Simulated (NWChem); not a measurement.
# wB97X/6-311+G(d,p) run of SiH2Cl2 (dichlorosilane (DCS))

Wanted: a single-point energy of SiH2Cl2 (dichlorosilane (DCS)). 

The calculation is run with NWChem 7.3.0.

21 further runs of the same task are left out: 21 set aside as unsound or not needed.

**The experiment to reproduce.**

From NIST CCCBDB, for the gas: dipole moment 1.13 D.

The results are compared with them further down.

## 1. Starting point

The species is SiH2Cl2 (5 atoms), meant as a singlet with charge 0. As SMILES, `Cl[SiH2]Cl`. The shape is that of a PBE0-D4/def2-TZVP optimisation.

Bond lengths: Cl1–Si2 2.040 Å, Si2–Cl3 2.040 Å, Si2–H4 1.476 Å, Si2–H5 1.476 Å. Angles: Cl1–Si2–Cl3 110.1°, Cl1–Si2–H4 108.5°, Cl1–Si2–H5 108.5°, Cl3–Si2–H4 108.5°, Cl3–Si2–H5 108.5°, H4–Si2–H5 112.7°.

## 2. A single-point energy at wB97X/6-311+G(d,p)

cl2h2si.nw reads:

```
echo
start cl2h2si
title "Cl2H2Si"
memory total 2200 mb
charge 0

geometry noautosym nocenter noautoz
Cl    -1.036100    -0.393400     1.609300
Si     0.136800    -0.071700    -0.028900
Cl    -0.799200     1.196800    -1.324000
H      0.352000    -1.362200    -0.711200
H      1.396500     0.556600     0.413400
end

basis "ao basis" spherical bse
* library 6-311+G**
end

dft
xc wb97x
grid fine
convergence energy 1e-10
iterations 100
mulliken
noprint "final vectors analysis"
end

task dft
```

On the command line:

```bash
$ nwchem cl2h2si.nw > cl2h2si.out
```

The program printed:

```text
[...]
          Wavefunction type:  closed shell.
          No. of atoms     :     5
          No. of electrons :    50
[...]
          Charge           :     0
          Spin multiplicity:     1
[...]
          AO basis - number of functions:   102
[...]
              XC Information
              --------------
                       wb97x  Method XC Functional
                     Hartree-Fock (Exact) Exchange  1.000
                         wb97x Exchange Functional  1.000
                      wb97x Correlation Functional  1.000
[...]
 d= 0,ls=0.0,diis     1  -1211.1490693016 -1.40D+03  6.46D-03  1.51D+00     4.2
[...]
 d= 0,ls=0.0,diis    11  -1211.2031325477  1.09D-11  1.83D-08  8.10D-13    46.2
         Total DFT energy =    -1211.203132547741
      One electron energy =    -2055.424820359382
           Coulomb energy =      730.470768410717
    Exchange-Corr. energy =      -78.212515491372
 Nuclear repulsion energy =      191.963434892297
[...]
      Total Density - Mulliken Population Analysis
     ---------------------------------------------
    Atom       Charge   Shell Charges
 -----------   ------   -------------------------------------------------------
    1 Cl  17    17.17   0.78  1.19  0.89  1.09  0.99  1.03  7.42 -1.51  1.09  3.03  1.36 -0.07 -0.13  0.02
    2 Si  14    13.47   0.79  1.18  0.95  1.03  0.84  0.40  1.97  3.90  0.64  1.36 -0.03  0.10  0.09  0.25
    3 Cl  17    17.17   0.78  1.19  0.89  1.09  0.99  1.03  7.42 -1.51  1.09  3.03  1.36 -0.07 -0.13  0.02
    4 H    1     1.09   0.25  0.57  0.26  0.01
    5 H    1     1.09   0.25  0.57  0.26  0.01
[...]
```

Wall time 47 s (1 thread of Intel Xeon 6975P-C (Granite Rapids), shared host); peak memory 0.11 GiB.

## 3. What came out

Level: wB97X/6-311+G**.

```
     quantity           value
 total energy  -1211.20313 Eh
dipole moment          1.69 D
```

What this shows: Mulliken charges run from -0.17 on Cl1 to +0.53 on Si2; in a basis this large or diffuse they mean little. The measured dipole moment is 1.13 D (NIST CCCBDB); the computed value is 0.56 D (49 %) too high.
